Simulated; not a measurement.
# AlO (doublet): from Hartree-Fock to the top rungs at distance Al1–O2 = 1.934 Å, 6-31G

How much of the correlation energy of AlO (doublet) does each wave-function method recover here?

Method: 6-31G, core rule «outside noble gas», up to 6 orbitals frozen; program: unnamed code, Gaussian basis.

To be run: UHF; CCSD(T) on ROHF; CCSD(T) on UHF; BCCD(T) on ROHF; CISD; CCSDT(Q) on ROHF; CCSDT(Q) on UHF; CISDTQ; CCSDTQ on ROHF; CCSDTQ on UHF; CASSCF and MRCISD+Q, 3 electrons in 3 orbitals; CASSCF and NEVPT2, 3 electrons in 3 orbitals; Full CI.

33 further runs of the same task are left out: 13 for a known fault of the program, 15 that didn't finish, 5 set aside as unsound or not needed.

### Step 1. The system

The geometry derives from a PBE0/def2-TZVP stationary point (not a proven minimum). One bond is set to the value named and the two fragments are kept rigid.

2 atoms, charge 0, spin multiplicity 2.

Atoms are counted from 1 here; the program's logs count them from 0.

Bond lengths: Al1–O2 1.934 Å.

In the tables R marks a restricted open-shell determinant and U an unrestricted one; 'pair' is the active space of 3 electrons in 3 orbitals; energies count from the table's Hartree-Fock row.

### Step 2. UHF

The input, in.yaml:

```yaml
crystal:
  periodic: [false, false, false]
  atoms:
    - {symbol: Al, position_ang: [0.000000, 0.000000, 0.000000]}
    - {symbol: O, position_ang: [0.000000, 0.000000, 1.934000]}
basis:
  gaussian: {orbitals: 6-31G}
magnetization: {spin_polarized: true, initial_magnetization: 1}
hamiltonian: {xc: hf}
output: {orbitals: {seedname: orbitals}}
```

Run with:

```bash
$ dft run in.yaml --threads 1 --pin off --events-out ev --progress --plain --max-ram 2393MiB
```

What it wrote:

```text
Functional definition: HF
  name "HF"
  cite "Fock, Z. Phys. 61, 126 (1930) doi:10.1007/BF01340294"
  parent pbe
  exchange = exact_x
  correlation = 0
213 factors; integrals over basis functions are off by at most 1.8e-4 eV
mean field evaluation 1: about -8608.7580 eV, gradient 3.6e1 eV
mean field evaluation 2: about -8608.8026 eV, gradient 3.6e1 eV
mean field evaluation 4: about -8616.1911 eV, gradient 4.6e0 eV
mean field evaluation 8: about -8617.4306 eV, gradient 3.8e-1 eV
mean field evaluation 16: about -8617.5023 eV, gradient 5.3e-1 eV
mean field evaluation 32: about -8618.1371 eV, gradient 2.2e-5 eV
mean field evaluation 64: about -8618.1151 eV, gradient 2.5e-1 eV
mean field evaluation 96: about -8611.2092 eV, gradient 9.8e0 eV
mean field evaluation 128: about -8617.4782 eV, gradient 5.4e-1 eV
mean field evaluation 160: about -8616.0869 eV, gradient 3.7e0 eV
mean field evaluation 192: about -8615.4747 eV, gradient 9.1e-1 eV
mean field evaluation 224: about -8613.0123 eV, gradient 7.3e0 eV
mean field evaluation 256: about -8617.4411 eV, gradient 6.0e-6 eV
mean field -8618.13712309 eV, -316.7106976904 hartree, gradient 6.3e-6 eV, S^2 0.758030; 3 other end points of the search recorded, 0 dependent functions left out
reference -8618.13712309 eV, -316.7106976904 hartree; 11, 10 occupied and 11, 12 virtual orbitals, 213 factors
Total energy: -8618.13712309 eV, -316.7106976904 hartree
```

Run time: 0.36 s. Hardware: 1 thread of Arm Neoverse V1, shared host.

From the report: ⟨S²⟩ of the determinant 0.758 (pure doublet: 0.75).

### Step 3. CCSD(T) on ROHF

The input, in.yaml:

```yaml
crystal:
  periodic: [false, false, false]
  atoms:
    - {symbol: Al, position_ang: [0.000000, 0.000000, 0.000000]}
    - {symbol: O, position_ang: [0.000000, 0.000000, 1.934000]}
basis:
  gaussian: {orbitals: 6-31G}
magnetization: {spin_polarized: false, initial_magnetization: 1}
correlation: {method: ccsd_t, electrons: outside_noble_gas}
```

The command is unchanged.

What it wrote (excerpt; [...] marks lines left out):

```text
Functional definition: HF
  name "HF"
  cite "Fock, Z. Phys. 61, 126 (1930) doi:10.1007/BF01340294"
  parent pbe
[...]
213 factors; integrals over basis functions are off by at most 1.8e-4 eV
[...]
mean field -8618.10491963 eV, -316.7095142349 hartree, gradient 7.0e-6 eV, S^2 0.750000; 12 other end points of the search recorded, 0 dependent functions left out
[...]
determinant -8618.10491963 eV, -316.7095142349 hartree, with singles and doubles -8621.78766603 eV, -316.8448526689 hartree
determinant -8617.32875536 eV, -316.6809907243 hartree, with singles and doubles -8621.58088780 eV, -316.8372537093 hartree
determinant -8612.56261444 eV, -316.5058382760 hartree, with singles and doubles -8617.62660158 eV, -316.6919363711 hartree
determinant -8618.10491963 eV, -316.7095142349 hartree, with singles and doubles -8621.79018574 eV, -316.8449452665 hartree
determinant -8617.32875536 eV, -316.6809907243 hartree, with singles and doubles -8621.63833467 eV, -316.8393648429 hartree
[...]
6 core orbitals not correlated: weight in the atoms' cores, before any rotation towards them, 1.000 or more for the frozen orbitals, at most 0.000 for the correlated occupied ones
reference -8618.10491963 eV, -316.7095142349 hartree; 5, 4 occupied and 11, 12 virtual orbitals, 213 factors
second order -3.17556272 eV of doubles, -0.01191610 eV of singles
cycle   1  -3.68526456 eV  change    1.6e-6 eV  update   2.2e-6
perturbative correction -0.06968180 eV, -0.0025607589 hartree
Total energy: -8621.85986599 eV, -316.8475059685 hartree
```

Wall time 1.3 s (1 thread of Arm Neoverse V1, shared host).

From the report: correlation -3.7549 eV; T1 0.027; largest double amplitude 0.10.

### Step 4. CCSD(T) on UHF

Edit in.yaml of step 3 so:

```diff
@@ -7,3 +7,3 @@
   gaussian: {orbitals: 6-31G}
-magnetization: {spin_polarized: false, initial_magnetization: 1}
+magnetization: {spin_polarized: true, initial_magnetization: 1}
 correlation: {method: ccsd_t, electrons: outside_noble_gas}
```

Same command.

What it wrote (excerpt; [...] marks lines left out):

```text
Functional definition: HF
  name "HF"
  cite "Fock, Z. Phys. 61, 126 (1930) doi:10.1007/BF01340294"
  parent pbe
[...]
213 factors; integrals over basis functions are off by at most 1.8e-4 eV
[...]
mean field -8618.13712309 eV, -316.7106976904 hartree, gradient 2.3e-6 eV, S^2 0.758030; 22 other end points of the search recorded, 0 dependent functions left out
determinant -8618.13712309 eV, -316.7106976904 hartree, with singles and doubles -8621.78751553 eV, -316.8448471381 hartree
determinant -8617.44113423 eV, -316.6851205717 hartree, with singles and doubles -8621.58961337 eV, -316.8375743681 hartree
determinant -8616.41567110 eV, -316.6474354967 hartree, with singles and doubles -8621.31592622 eV, -316.8275165507 hartree
determinant -8615.54173921 eV, -316.6153190920 hartree, with singles and doubles -8618.54093657 eV, -316.7255375622 hartree
[...]
determinant -8614.51913939 eV, -316.5777392417 hartree, with singles and doubles -8618.64044110 eV, -316.7291942861 hartree
determinant -8618.13712309 eV, -316.7106976904 hartree, with singles and doubles -8621.79044242 eV, -316.8449546994 hartree
determinant -8617.44113423 eV, -316.6851205717 hartree, with singles and doubles -8621.64164475 eV, -316.8394864861 hartree
determinant -8616.41567110 eV, -316.6474354967 hartree, with singles and doubles -8621.39819970 eV, -316.8305400453 hartree
6 core orbitals not correlated: weight in the atoms' cores, before any rotation towards them, 1.000 or more for the frozen orbitals, at most 0.000 for the correlated occupied ones
reference -8618.13712309 eV, -316.7106976904 hartree; 5, 4 occupied and 11, 12 virtual orbitals, 213 factors
second order -3.17021251 eV of doubles, -0.00000000 eV of singles
cycle   1  -3.65331787 eV  change    1.5e-6 eV  update   2.5e-6
perturbative correction -0.06965662 eV, -0.0025598334 hartree
Total energy: -8621.86009758 eV, -316.8475144793 hartree
```

Run time: 1.8 s. Hardware: 1 thread of Arm Neoverse V1, shared host.

From the report: ⟨S²⟩ of the determinant 0.758 (pure doublet: 0.75); correlation -3.7230 eV; T1 0.024; largest double amplitude 0.10.

### Step 5. BCCD(T) on ROHF

The input, in.yaml:

```yaml
crystal:
  periodic: [false, false, false]
  atoms:
    - {symbol: Al, position_ang: [0.000000, 0.000000, 0.000000]}
    - {symbol: O, position_ang: [0.000000, 0.000000, 1.934000]}
basis:
  gaussian: {orbitals: 6-31G}
magnetization: {spin_polarized: false, initial_magnetization: 1}
correlation: {method: bccd_t, electrons: outside_noble_gas}
```

Same command.

What it wrote (excerpt; [...] marks lines left out):

```text
Functional definition: HF
  name "HF"
  cite "Fock, Z. Phys. 61, 126 (1930) doi:10.1007/BF01340294"
  parent pbe
[...]
213 factors; integrals over basis functions are off by at most 1.8e-4 eV
[...]
mean field -8618.10491963 eV, -316.7095142349 hartree, gradient 7.0e-6 eV, S^2 0.750000; 12 other end points of the search recorded, 0 dependent functions left out
[...]
determinant -8618.10491963 eV, -316.7095142349 hartree, with singles and doubles -8621.78766603 eV, -316.8448526689 hartree
determinant -8617.32875536 eV, -316.6809907243 hartree, with singles and doubles -8621.58088780 eV, -316.8372537093 hartree
determinant -8612.56261444 eV, -316.5058382760 hartree, with singles and doubles -8617.62660158 eV, -316.6919363711 hartree
determinant -8618.10491963 eV, -316.7095142349 hartree, with singles and doubles -8621.79018574 eV, -316.8449452665 hartree
determinant -8617.32875536 eV, -316.6809907243 hartree, with singles and doubles -8621.63833467 eV, -316.8393648429 hartree
[...]
6 core orbitals not correlated: weight in the atoms' cores, before any rotation towards them, 1.000 or more for the frozen orbitals, at most 0.000 for the correlated occupied ones
reference -8618.10491963 eV, -316.7095142349 hartree; 5, 4 occupied and 11, 12 virtual orbitals, 213 factors
second order -3.17556272 eV of doubles, -0.01191610 eV of singles
cycle   1  -3.66433373 eV  change    2.1e-2 eV  update   1.3e-2
[...]
cycle  10  -3.66294891 eV  change    3.5e-6 eV  update   6.2e-6
perturbative correction -0.09599243 eV, -0.0035276568 hartree
Total energy: -8621.86386097 eV, -316.8476527813 hartree
```

Wall time 1.4 s (1 thread of Arm Neoverse V1, shared host).

From the report: correlation -3.7589 eV; largest double amplitude 0.10.

### Step 6. CISD

Edit in.yaml of step 5 so:

```diff
@@ -8,2 +8,2 @@
 magnetization: {spin_polarized: false, initial_magnetization: 1}
-correlation: {method: bccd_t, electrons: outside_noble_gas}
+correlation: {active_space: {ras: {orbitals: [4, 1, 11], electrons: 9, max_holes: 2, max_particles: 2}, fixed_orbitals: true}}
```

Same command.

What it wrote (excerpt; [...] marks lines left out):

```text
Functional definition: HF
  name "HF"
  cite "Fock, Z. Phys. 61, 126 (1930) doi:10.1007/BF01340294"
  parent pbe
[...]
213 factors; integrals over basis functions are off by at most 1.8e-4 eV
[...]
mean field -8618.10491963 eV, -316.7095142349 hartree, gradient 7.0e-6 eV, S^2 0.750000; 12 other end points of the search recorded, 0 dependent functions left out
reference -8618.10491963 eV, -316.7095142349 hartree; 11, 10 occupied and 11, 12 virtual orbitals, 213 factors
state -8621.57030774 eV, -316.8368648993 hartree
Total energy: -8621.57030774 eV, -316.8368648993 hartree
```

Run time: 0.84 s. Hardware: 1 thread of Arm Neoverse V1, shared host.

From the report: 1,524 determinants.

### Step 7. CCSDT(Q) on ROHF

Edit in.yaml of step 6 so:

```diff
@@ -8,2 +8,2 @@
 magnetization: {spin_polarized: false, initial_magnetization: 1}
-correlation: {active_space: {ras: {orbitals: [4, 1, 11], electrons: 9, max_holes: 2, max_particles: 2}, fixed_orbitals: true}}
+correlation: {method: ccsdt_q, electrons: outside_noble_gas}
```

The command is unchanged.

What it wrote (excerpt; [...] marks lines left out):

```text
Functional definition: HF
  name "HF"
  cite "Fock, Z. Phys. 61, 126 (1930) doi:10.1007/BF01340294"
  parent pbe
[...]
390 factors; integrals over basis functions are off by at most 1.1e-7 eV
[...]
mean field -8618.10503063 eV, -316.7095183142 hartree, gradient 7.2e-6 eV, S^2 0.750000; 12 other end points of the search recorded, 0 dependent functions left out
[...]
determinant -8618.10503063 eV, -316.7095183142 hartree, with singles and doubles -8621.78782120 eV, -316.8448583715 hartree
determinant -8617.32886891 eV, -316.6809948970 hartree, with singles and doubles -8621.58104745 eV, -316.8372595764 hartree
determinant -8612.56275862 eV, -316.5058435747 hartree, with singles and doubles -8617.62680023 eV, -316.6919436712 hartree
determinant -8618.10503063 eV, -316.7095183142 hartree, with singles and doubles -8621.79034123 eV, -316.8449509809 hartree
determinant -8617.32886891 eV, -316.6809948970 hartree, with singles and doubles -8621.63849648 eV, -316.8393707891 hartree
[...]
6 core orbitals not correlated: weight in the atoms' cores, before any rotation towards them, 1.000 or more for the frozen orbitals, at most 0.000 for the correlated occupied ones
reference -8618.10503063 eV, -316.7095183142 hartree; 5, 4 occupied and 11, 12 virtual orbitals, 390 factors
second order -3.17562652 eV of doubles, -0.01191592 eV of singles
cycle   1  -3.40359491 eV  change   -2.2e-1 eV  update   9.6e-2
[...]
cycle  21  -3.76709420 eV  change    8.2e-7 eV  update   8.6e-7
perturbative correction -0.01055819 eV, -0.0003880064 hartree
Total energy: -8621.88268302 eV, -316.8483444790 hartree
```

It took 4.1 s on 1 thread of Arm Neoverse V1, shared host.

From the report: correlation -3.7777 eV; T1 0.027; largest double amplitude 0.10.

### Step 8. CCSDT(Q) on UHF

Edit in.yaml of step 7 so:

```diff
@@ -7,3 +7,3 @@
   gaussian: {orbitals: 6-31G}
-magnetization: {spin_polarized: false, initial_magnetization: 1}
+magnetization: {spin_polarized: true, initial_magnetization: 1}
 correlation: {method: ccsdt_q, electrons: outside_noble_gas}
```

The command is unchanged.

What it wrote (excerpt; [...] marks lines left out):

```text
Functional definition: HF
  name "HF"
  cite "Fock, Z. Phys. 61, 126 (1930) doi:10.1007/BF01340294"
  parent pbe
[...]
390 factors; integrals over basis functions are off by at most 1.1e-7 eV
[...]
mean field -8618.13723377 eV, -316.7107017577 hartree, gradient 1.7e-6 eV, S^2 0.758030; 21 other end points of the search recorded, 0 dependent functions left out
determinant -8618.13723377 eV, -316.7107017577 hartree, with singles and doubles -8621.78767135 eV, -316.8448528645 hartree
determinant -8617.44124769 eV, -316.6851247412 hartree, with singles and doubles -8621.58977330 eV, -316.8375802453 hartree
determinant -8616.41581754 eV, -316.6474408783 hartree, with singles and doubles -8621.31606333 eV, -316.8275215894 hartree
determinant -8615.54189665 eV, -316.6153248777 hartree, with singles and doubles -8618.54112827 eV, -316.7255446070 hartree
[...]
determinant -8618.13723377 eV, -316.7107017577 hartree, with singles and doubles -8621.79059809 eV, -316.8449604202 hartree
determinant -8617.44124769 eV, -316.6851247412 hartree, with singles and doubles -8621.64180636 eV, -316.8394924252 hartree
determinant -8616.41581754 eV, -316.6474408783 hartree, with singles and doubles -8621.39835841 eV, -316.8305458779 hartree
6 core orbitals not correlated: weight in the atoms' cores, before any rotation towards them, 1.000 or more for the frozen orbitals, at most 0.000 for the correlated occupied ones
reference -8618.13723377 eV, -316.7107017577 hartree; 5, 4 occupied and 11, 12 virtual orbitals, 390 factors
second order -3.17027624 eV of doubles, -0.00000000 eV of singles
cycle   1  -3.37847196 eV  change   -2.1e-1 eV  update   9.5e-2
[...]
cycle  21  -3.73508351 eV  change    7.2e-7 eV  update   8.5e-7
perturbative correction -0.01324970 eV, -0.0004869175 hartree
Total energy: -8621.88556697 eV, -316.8484504623 hartree
```

It took 4.5 s on 1 thread of Arm Neoverse V1, shared host.

From the report: ⟨S²⟩ of the determinant 0.758 (pure doublet: 0.75); correlation -3.7483 eV; T1 0.024; largest double amplitude 0.10.

### Step 9. CISDTQ

The input, in.yaml:

```yaml
crystal:
  periodic: [false, false, false]
  atoms:
    - {symbol: Al, position_ang: [0.000000, 0.000000, 0.000000]}
    - {symbol: O, position_ang: [0.000000, 0.000000, 1.934000]}
basis:
  gaussian: {orbitals: 6-31G}
magnetization: {spin_polarized: false, initial_magnetization: 1}
correlation: {active_space: {ras: {orbitals: [4, 1, 11], electrons: 9, max_holes: 4, max_particles: 4}, fixed_orbitals: true}}
```

Launched as before.

What it wrote (excerpt; [...] marks lines left out):

```text
Functional definition: HF
  name "HF"
  cite "Fock, Z. Phys. 61, 126 (1930) doi:10.1007/BF01340294"
  parent pbe
[...]
213 factors; integrals over basis functions are off by at most 1.8e-4 eV
[...]
mean field -8618.10491963 eV, -316.7095142349 hartree, gradient 7.0e-6 eV, S^2 0.750000; 12 other end points of the search recorded, 0 dependent functions left out
reference -8618.10491963 eV, -316.7095142349 hartree; 11, 10 occupied and 11, 12 virtual orbitals, 213 factors
state -8621.87115231 eV, -316.8479207334 hartree
Total energy: -8621.87115231 eV, -316.8479207334 hartree
```

Wall time 4.4 s (1 thread of Arm Neoverse V1, shared host).

From the report: 130,736 determinants.

### Step 10. CCSDTQ on ROHF

Edit in.yaml of step 9 so:

```diff
@@ -8,2 +8,2 @@
 magnetization: {spin_polarized: false, initial_magnetization: 1}
-correlation: {active_space: {ras: {orbitals: [4, 1, 11], electrons: 9, max_holes: 4, max_particles: 4}, fixed_orbitals: true}}
+correlation: {method: ccsdtq, electrons: outside_noble_gas}
```

Same command.

What it wrote (excerpt; [...] marks lines left out):

```text
Functional definition: HF
  name "HF"
  cite "Fock, Z. Phys. 61, 126 (1930) doi:10.1007/BF01340294"
  parent pbe
[...]
390 factors; integrals over basis functions are off by at most 1.1e-7 eV
[...]
mean field -8618.10503063 eV, -316.7095183142 hartree, gradient 7.2e-6 eV, S^2 0.750000; 12 other end points of the search recorded, 0 dependent functions left out
[...]
determinant -8618.10503063 eV, -316.7095183142 hartree, with singles and doubles -8621.78782120 eV, -316.8448583715 hartree
determinant -8617.32886891 eV, -316.6809948970 hartree, with singles and doubles -8621.58104745 eV, -316.8372595764 hartree
determinant -8612.56275862 eV, -316.5058435747 hartree, with singles and doubles -8617.62680023 eV, -316.6919436712 hartree
determinant -8618.10503063 eV, -316.7095183142 hartree, with singles and doubles -8621.79034123 eV, -316.8449509809 hartree
determinant -8617.32886891 eV, -316.6809948970 hartree, with singles and doubles -8621.63849648 eV, -316.8393707891 hartree
[...]
6 core orbitals not correlated: weight in the atoms' cores, before any rotation towards them, 1.000 or more for the frozen orbitals, at most 0.000 for the correlated occupied ones
reference -8618.10503063 eV, -316.7095183142 hartree; 5, 4 occupied and 11, 12 virtual orbitals, 390 factors
second order -3.17562652 eV of doubles, -0.01191592 eV of singles
cycle   1  -3.40359491 eV  change   -2.2e-1 eV  update   9.6e-2
[...]
cycle  25  -3.77878068 eV  change    2.7e-7 eV  update   1.1e-6
Total energy: -8621.88381131 eV, -316.8483859428 hartree
```

Wall time 31 s (1 thread of Arm Neoverse V1, shared host); peak memory 0.28 GiB.

From the report: correlation -3.7788 eV; T1 0.027; largest double amplitude 0.10.

### Step 11. CCSDTQ on UHF

Edit in.yaml of step 10 so:

```diff
@@ -7,3 +7,3 @@
   gaussian: {orbitals: 6-31G}
-magnetization: {spin_polarized: false, initial_magnetization: 1}
+magnetization: {spin_polarized: true, initial_magnetization: 1}
 correlation: {method: ccsdtq, electrons: outside_noble_gas}
```

Launched as before.

What it wrote (excerpt; [...] marks lines left out):

```text
Functional definition: HF
  name "HF"
  cite "Fock, Z. Phys. 61, 126 (1930) doi:10.1007/BF01340294"
  parent pbe
[...]
390 factors; integrals over basis functions are off by at most 1.1e-7 eV
[...]
mean field -8618.13723377 eV, -316.7107017577 hartree, gradient 1.7e-6 eV, S^2 0.758030; 21 other end points of the search recorded, 0 dependent functions left out
determinant -8618.13723377 eV, -316.7107017577 hartree, with singles and doubles -8621.78767135 eV, -316.8448528645 hartree
determinant -8617.44124769 eV, -316.6851247412 hartree, with singles and doubles -8621.58977330 eV, -316.8375802453 hartree
determinant -8616.41581754 eV, -316.6474408783 hartree, with singles and doubles -8621.31606333 eV, -316.8275215894 hartree
determinant -8615.54189665 eV, -316.6153248777 hartree, with singles and doubles -8618.54112827 eV, -316.7255446070 hartree
[...]
determinant -8614.51928942 eV, -316.5777447553 hartree, with singles and doubles -8618.64063736 eV, -316.7292014985 hartree
determinant -8618.13723377 eV, -316.7107017577 hartree, with singles and doubles -8621.79059809 eV, -316.8449604202 hartree
determinant -8617.44124769 eV, -316.6851247412 hartree, with singles and doubles -8621.64180636 eV, -316.8394924252 hartree
determinant -8616.41581754 eV, -316.6474408783 hartree, with singles and doubles -8621.39835841 eV, -316.8305458779 hartree
6 core orbitals not correlated: weight in the atoms' cores, before any rotation towards them, 1.000 or more for the frozen orbitals, at most 0.000 for the correlated occupied ones
reference -8618.13723377 eV, -316.7107017577 hartree; 5, 4 occupied and 11, 12 virtual orbitals, 390 factors
second order -3.17027624 eV of doubles, -0.00000000 eV of singles
cycle   1  -3.37847196 eV  change   -2.1e-1 eV  update   9.5e-2
[...]
cycle  26  -3.74680712 eV  change    7.1e-7 eV  update   6.5e-7
Total energy: -8621.88404089 eV, -316.8483943796 hartree
```

Wall time 33 s (1 thread of Arm Neoverse V1, shared host); peak memory 0.28 GiB.

From the report: ⟨S²⟩ of the determinant 0.758 (pure doublet: 0.75); correlation -3.7468 eV; T1 0.024; largest double amplitude 0.10.

[end of part 1 of 2]
